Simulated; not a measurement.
# H₂ClO (doublet): one geometry, many settings at distance Cl1–H2 along a hydrogen transfer = 1.318 Å, part 2 of 2

Gaussian basis; the settings change from run to run.

## Step 7: CASSCF(9,6)/cc-pVDZ

Input file in.yaml:

```yaml
crystal:
  periodic: [false, false, false]
  atoms:
    - {symbol: Cl, position_ang: [-0.839432, 0.017719, 0.000000]}
    - {symbol: H, position_ang: [0.478568, 0.017719, 0.000000]}
    - {symbol: O, position_ang: [1.706568, 0.017719, 0.000000]}
    - {symbol: H, position_ang: [1.958426, -0.922231, 0.000000]}
basis:
  gaussian: {orbitals: cc-pVDZ}
magnetization: {spin_polarized: false, initial_magnetization: 1}
correlation: {active_space: {window: {electrons: 9, orbitals: 6}, states: [{multiplicity: 2, weights: [1, 1, 0.5]}], root: 1}}
accuracy: high
```

Command:

```sh
$ dft run in.yaml --threads 1 --pin off --events-out ev --progress --plain --max-ram 2393MiB
```

The program printed:

```text
Functional definition: HF
  name "HF"
  cite "Fock, Z. Phys. 61, 126 (1930) doi:10.1007/BF01340294"
  parent pbe
  exchange = exact_x
  correlation = 0
832 factors; integrals over basis functions are off by at most 3.9e-9 eV
mean field evaluation 1: about -14568.2802 eV, gradient 2.1e1 eV
mean field evaluation 2: about -14568.2958 eV, gradient 2.1e1 eV
mean field evaluation 4: about -14569.8599 eV, gradient 2.9e0 eV
mean field evaluation 8: about -14570.0841 eV, gradient 1.0e0 eV
mean field evaluation 16: about -14570.0984 eV, gradient 4.8e-7 eV
mean field evaluation 32: about -14570.2182 eV, gradient 1.0e-2 eV
mean field evaluation 64: about -14570.0984 eV, gradient 1.1e-8 eV
mean field evaluation 96: about -14570.0975 eV, gradient 1.9e-1 eV
mean field evaluation 128: about -14570.0984 eV, gradient 9.0e-4 eV
mean field -14570.21818237 eV, -535.4456421534 hartree, gradient 1.3e-8 eV, S^2 0.750000; 8 other end points of the search recorded, 0 dependent functions left out
reference -14570.21818237 eV, -535.4456421534 hartree; 14, 13 occupied and 28, 29 virtual orbitals, 832 factors
state -14570.70805064 eV, -535.4636444804 hartree
state -14570.41836416 eV, -535.4529986988 hartree
state -14567.80550822 eV, -535.3569780138 hartree
Total energy: -14570.41836416 eV, -535.4529986988 hartree
```

Wall time 6 s (1 thread of Arm Neoverse V2, shared host).

From the report: 90 determinants; active occupations (of the averaged states) 2.00, 1.98, 1.80, 1.60, 1.58, 0.04.

## Step 8: CCSD/def2-mTZVP

Input file in.yaml:

```yaml
crystal:
  periodic: [false, false, false]
  atoms:
    - {symbol: Cl, position_ang: [-0.839432, 0.017719, 0.000000]}
    - {symbol: H, position_ang: [0.478568, 0.017719, 0.000000]}
    - {symbol: O, position_ang: [1.706568, 0.017719, 0.000000]}
    - {symbol: H, position_ang: [1.958426, -0.922231, 0.000000]}
basis:
  gaussian: {orbitals: def2-mTZVP}
magnetization: {spin_polarized: false, initial_magnetization: 1}
hamiltonian: {xc: {name: PBE0}}
correlation: {method: ccsd, electrons: outside_noble_gas}
scf: {lower_state_search: full}
output: {forces: true}
```

Same command.

The program printed:

```text
Functional definition: PBE0
  name "PBE0"
  cite "Adamo & Barone, J. Chem. Phys. 110, 6158 (1999) doi:10.1063/1.478522"
  cite "Perdew, Burke & Ernzerhof, Phys. Rev. Lett. 77, 3865 (1996) doi:10.1103/PhysRevLett.77.3865"
  parent pbe
  parameter a = 0.25
  parameter kappa = 0.804
  parameter beta = 0.06672455060314922
  exchange = (1 - a)*pbe_x(kappa = kappa, mu = beta*pi^2/3) + a*exact_x
  correlation = pbe_c(beta = beta)
469 factors; integrals over basis functions are off by at most 1.2e-3 eV
mean field evaluation 1: about -14586.0525 eV, gradient 6.0e1 eV
mean field evaluation 2: about -14586.0576 eV, gradient 6.0e1 eV
mean field evaluation 4: about -14593.8668 eV, gradient 1.2e1 eV
mean field evaluation 8: about -14594.2452 eV, gradient 8.9e-1 eV
mean field evaluation 16: about -14594.2472 eV, gradient 5.0e-4 eV
mean field evaluation 32: about -14594.0467 eV, gradient 7.0e-7 eV
mean field evaluation 64: about -14594.2146 eV, gradient 3.2e0 eV
mean field evaluation 96: about -14570.5313 eV, gradient 2.9e1 eV
mean field evaluation 128: about -14594.0464 eV, gradient 1.6e-1 eV
mean field evaluation 160: about -14589.6071 eV, gradient 3.5e1 eV
mean field evaluation 192: about -14594.0467 eV, gradient 2.5e-3 eV
mean field evaluation 224: about -14594.2455 eV, gradient 3.5e-1 eV
mean field -14594.24723971 eV, -536.3286937231 hartree, gradient 2.2e-6 eV, S^2 0.750000; 15 other end points of the search recorded, 0 dependent functions left out
mean field evaluation 256: about -14570.8593 eV, gradient 5.2e-3 eV
mean field evaluation 288: about -14570.8249 eV, gradient 4.7e-1 eV
mean field evaluation 320: about -14570.8587 eV, gradient 3.5e-1 eV
6 core orbitals not correlated: weight in the atoms' cores, before any rotation towards them, 1.000 or more for the frozen orbitals, at most 0.000 for the correlated occupied ones
reference -14570.10445605 eV, -535.4414627884 hartree; 8, 7 occupied and 38, 39 virtual orbitals, 469 factors
second order -9.57450818 eV of doubles, -0.38610126 eV of singles
cycle   1  -9.89835149 eV  change    6.9e-2 eV  update   7.1e-2
cycle   2  -10.14022738 eV  change   -2.4e-1 eV  update   2.5e-2
cycle   3  -10.20501137 eV  change   -6.5e-2 eV  update   8.9e-3
cycle   4  -10.20904175 eV  change   -4.0e-3 eV  update   3.2e-3
cycle   5  -10.20864542 eV  change    4.0e-4 eV  update   2.0e-3
cycle   6  -10.20835625 eV  change    2.9e-4 eV  update   1.1e-3
cycle   7  -10.20829513 eV  change    6.1e-5 eV  update   6.0e-4
cycle   8  -10.20831332 eV  change   -1.8e-5 eV  update   3.7e-4
cycle   9  -10.20831707 eV  change   -3.7e-6 eV  update   2.3e-4
cycle  10  -10.20829415 eV  change    2.3e-5 eV  update   1.7e-4
cycle  11  -10.20844121 eV  change   -1.5e-4 eV  update   1.1e-4
cycle  12  -10.20841955 eV  change    2.2e-5 eV  update   5.4e-5
cycle  13  -10.20843425 eV  change   -1.5e-5 eV  update   2.2e-5
cycle  14  -10.20841729 eV  change    1.7e-5 eV  update   9.0e-6
cycle  15  -10.20841429 eV  change    3.0e-6 eV  update   3.2e-6
cycle  16  -10.20841411 eV  change    1.8e-7 eV  update   1.1e-6
cycle  17  -10.20841419 eV  change   -8.5e-8 eV  update   4.8e-7
cycle  18  -10.20841424 eV  change   -4.3e-8 eV  update   1.8e-7
cycle  19  -10.20841431 eV  change   -7.8e-8 eV  update   8.2e-8
cycle  20  -10.20841431 eV  change  -2.5e-10 eV  update   3.9e-8
the calculation of the forces begins
Total energy: -14580.31287037 eV, -535.8166150949 hartree
Atom 0 at    -0.839432     0.017719     0.000000 Å, force    -2.821651    -0.206738    -0.000000 eV/Å
Atom 1 at     0.478568     0.017719     0.000000 Å, force     1.460704     0.357966     0.000000 eV/Å
Atom 2 at     1.706568     0.017719     0.000000 Å, force     1.352721     0.224001    -0.000000 eV/Å
Atom 3 at     1.958426    -0.922231     0.000000 Å, force     0.008225    -0.375228     0.000000 eV/Å
Dipole moment:     0.307858    -0.317545     0.000000 e Å
```

It took 18 s on 1 thread of Arm Neoverse V2, shared host.

From the report: correlation -10.2084 eV; T1 0.016; largest double amplitude 0.04. The orbitals are Kohn-Sham ones, so correlation energy and T1 don't compare with those on Hartree-Fock orbitals.

## Step 9: The runs in one table

 † marks a result that the program doubts.

```tsv
level	correlated	functions	energy (eV)	time
BCCD(T) on UHF/6-31G	valence	26	-14572.7492	1.5 s
MRCISD+Q(relaxed)(3,2)/6-31G †	valence	26	-14572.7093	0.97 s
CASCI(1,4)/6-31G (excited root 2 of an average)		26	-14545.4659	0.45 s
MRCISD+Q(relaxed)(1,4)/6-31G †	outside noble gas	26	-14572.7069	2 s
CCSDT/STO-3G (on PBE orbitals) †	valence	16	-14409.4052	8 s
CASSCF(9,6)/cc-pVDZ (excited root 1 of an average)		42	-14570.4184	6 s
CCSD/def2-mTZVP (on PBE0 orbitals)	outside noble gas	52	-14580.3129	18 s
```

## Step 10: Outcome

This closing draws on all 2 parts.

| quantity | value |
| --- | --- |
| runs | 7 |
| quickest | CASCI(1,4)/6-31G (excited root 2 of an average), 0.45 s |
| slowest | CCSD/def2-mTZVP (on PBE0 orbitals), 18 s |

**Reading.** Total energies in different bases, with other cores or another treatment of relativity can't be set against each other. CCSD/def2-mTZVP (on PBE0 orbitals) took 40 times as long as CASCI(1,4)/6-31G (excited root 2 of an average); the jobs differ in more than the method.
